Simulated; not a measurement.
# NaH₂− (singlet): trial inputs and their diagnosis at distance Na1–H2 = 1.636 Å

2 inputs are run for NaH₂− (singlet) as typed; the log has to tell whether the result can be used and what must change.

Method: the settings change from run to run; program: unnamed code, Gaussian basis.

27 further runs of the same task are left out: 11 for a known fault of the program, 1 for a mislabelled method, 7 that didn't finish, 8 set aside as unsound or not needed.

### Step 1. The system

The geometry derives from a PBE0/def2-TZVPD stationary point (not a proven minimum). One bond is set to the value named and the two fragments are kept rigid.

3 atoms, charge -1, spin multiplicity 1.

Atoms are counted from 1 here; the program's logs count them from 0.

Bond lengths: Na1–H2 1.636 Å, Na1–H3 2.066 Å. Angles: H2–Na1–H3 180.0°.

### Step 2. Input 1

in.yaml

```yaml
crystal:
  periodic: [false, false, false]
  atoms:
    - {symbol: Na, position_ang: [0.000000, 0.000000, -0.143253]}
    - {symbol: H, position_ang: [0.000000, 0.000000, -1.779253]}
    - {symbol: H, position_ang: [0.000000, 0.000000, 1.922507]}
basis:
  gaussian: {orbitals: 6-31G}
total_charge: -1
magnetization: {spin_polarized: true, initial_magnetization: 1}
correlation: {method: bccd, electrons: outside_noble_gas}
```

Launch:

```sh
> dft run in.yaml --threads 1 --pin off --events-out ev --progress --plain --max-ram 2393MiB
```

The program printed:

```text
Error: a molecule whose nuclei and cores have a total charge of 13 cannot have a net charge of -1 together with 1 unpaired electrons
```

Run time: 0.03 s. Hardware: 1 thread of Intel Xeon Platinum 8259CL at 2.50GHz, shared host.

Diagnosis: The run was refused. The number of unpaired electrons doesn't fit the electron count. Fix: make charge and initial_magnetization agree.

### Step 3. Input 2

in.yaml

```yaml
crystal:
  periodic: [false, false, false]
  atoms:
    - {symbol: Na, position_ang: [0.000000, 0.000000, -0.143253]}
    - {symbol: H, position_ang: [0.000000, 0.000000, -1.779253]}
    - {symbol: H, position_ang: [0.000000, 0.000000, 1.922507]}
basis:
  gaussian: {orbitals: def2-SVPD}
total_charge: -1
correlation: {method: sc_nevpt2, electrons: outside_noble_gas, active_space: {window: {electrons: 2, orbitals: 200}}}
```

Launched as before.

The program printed:

```text
Functional definition: HF
  name "HF"
  cite "Fock, Z. Phys. 61, 126 (1930) doi:10.1007/BF01340294"
  parent pbe
  exchange = exact_x
  correlation = 0
317 factors; integrals over basis functions are off by at most 4.5e-4 eV
mean field evaluation 1: about -4431.6933 eV, gradient 4.1e0 eV
mean field evaluation 2: about -4431.7023 eV, gradient 4.1e0 eV
mean field evaluation 4: about -4431.8382 eV, gradient 1.6e-1 eV
mean field evaluation 8: about -4431.8386 eV, gradient 2.0e-6 eV
mean field -4431.83858610 eV, -162.8670640311 hartree, gradient 2.0e-6 eV, S^2 0.000000; 0 other end points of the search recorded, 0 dependent functions left out
reference -4431.83858610 eV, -162.8670640311 hartree; 7, 7 occupied and 27, 27 virtual orbitals, 317 factors
Error: 2 electrons in 200 orbitals form no window around the highest filled level of the reference
```

Wall time 0.15 s (1 thread of Intel Xeon Platinum 8259CL at 2.50GHz, shared host).

**Diagnosis.** The run stopped with an error. The active window can't be built from these electrons and orbitals. Fix: choose counts that fit the spin, the electrons and the basis.

### Step 4. Summary

```tsv
input	level	ended	cause	time
1	BCCD on UHF/6-31G	refused	the number of unpaired electrons doesn't fit the electron count	0.03 s
2	NEVPT2(2,200)/def2-SVPD	stopped by an error	the active window can't be built from these electrons and orbitals	0.15 s
```

1 refused, 1 stopped by an error.
